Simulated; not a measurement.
**Property card for HfS2**

HfS₂:
```
HfS2
1.0
    3.60602     0.00000     0.00000
   -1.80301     3.12290     0.00000
    0.00000     0.00000     5.76772
Hf S
1 2
Cartesian
  0.00000   0.00000   0.00000
  1.80301   1.04097   4.31159
  0.00000   2.08194   1.45613
```

Space group P-3m1 (No. 164), CdI2 type; conventional cell a = 3.6060 Å, b = 3.6060 Å, c = 5.7677 Å, α = 90.00°, β = 90.00°, γ = 120.00°.

Method: PBE+D3(BJ) (plane waves, PAW). Geometry: relaxed at this level of theory. Other levels are named where they apply.

**Cell and energy**

```json
{
 "volume_per_atom": "21.65 Å³",
 "density": "6.20 g/cm³",
 "Formation energy from the elements (no fitted shifts)": "-1.61 eV/atom"
}
```

**Electronic structure**

```json
{
  "band_gap": "0.85 eV (indirect)",
  "valence_band_maximum": "off the standard path, at k = (-0.036, 0.010, 0.000) in fractions of the reciprocal vectors",
  "conduction_band_minimum": "at L (3 equivalent valleys)",
  "smallest_direct_gap_on_the_standard_path": "1.81 eV",
  "electron_effective_mass": "0.25, 0.94, 2.8 mₑ (principal values)",
  "Electron effective mass with spin–orbit coupling": "0.25, 0.93, 2.8 mₑ (principal values)",
  "Hole effective mass with spin–orbit coupling": "0.23, 3.9, 3.9 mₑ (principal values)",
  "HSE06 gap on the PBE+D3(BJ) cell": "1.65 eV",
  "Gap with spin–orbit coupling": "0.83 eV",
  "Z2 indices of the occupied bands with spin–orbit coupling": "0;(000)"
}
```

**Mechanics**

```json
{
 "Bulk modulus (Birch–Murnaghan fit)": "31.0 GPa",
 "Pressure derivative B′": "10.3",
 "Elastic constants (relaxed ions, GPa)": "C11 = 144, C12 = 26.1, C13 = 8.0, C14 = -3.5, C33 = 43.1, C44 = 12.0",
 "mechanical_stability": "stable (all eigenvalues of C positive)",
 "hill_bulk_and_shear_moduli": "39.2 and 28.3 GPa",
 "Young's modulus": "68.5 GPa",
 "Poisson's ratio": "0.21",
 "debye_temperature_from_the_elastic_constants": "252 K"
}
```

**Dielectric response**

```json
{
 "Electronic dielectric constant ε∞ (DFPT)": "10.7 (xx = yy), 5.79 (zz)",
 "Static dielectric constant ε0 (ions relaxed, cell fixed)": "42.5 (xx = yy), 6.48 (zz)",
 "Born charges (a third of the trace)": "Hf +5.13, S -2.57 e"
}
```

**Phonons**

```json
{
  "Highest zone-centre frequency (without LO–TO term)": "9.92 THz",
  "zone_centre_stability": "no imaginary mode at Γ",
  "dynamical_stability_on_the_path": "stable (no imaginary branch)",
  "zero_point_energy": "38.9 meV/atom",
  "Vibrational entropy at 300 K": "30.3 J/(K·mol of atoms)"
}
```

**Charges**

```json
{
  "bader_charges": "Hf +2.12, S -1.06 e"
}
```

Measured values beside these (the calculation is for a static lattice, so differences also hold thermal and zero-point effects unless the basis says static lattice):

```tsv
quantity	measured	PBE+D3(BJ)	basis and source
gap (eV)	1.80	0.85 (0.83 with spin–orbit coupling); HSE06 1.65	fundamental, indirect; temperature not stated; as given in Miłosz Rybak, Tomasz Woźniak, Magdalena Birowska et al., Nanomaterials (2022), arXiv:2210.12074
a (Å)	3.635	3.606	temperature not stated; as given in Torbjörn Björkman, The Journal of Chemical Physics (2014), arXiv:1406.2436
c (Å)	5.830	5.768	temperature not stated; as given in Torbjörn Björkman, The Journal of Chemical Physics (2014), arXiv:1406.2436
C33 (GPa)	39.4	43.1	temperature not stated; as given in T Björkman, A Gulans, A V Krasheninnikov et al., Journal of Physics Condensed Matter (2012), arXiv:1206.3542
```

The PBE+D3(BJ) relaxation kept the symmetry of its start. The run is not spin-polarised. The references are the lowest solids computed at this level, not always the standard phases. Spin–orbit coupling is left out wherever it is not named.

Potentials: the later of the program's two PAW sets.
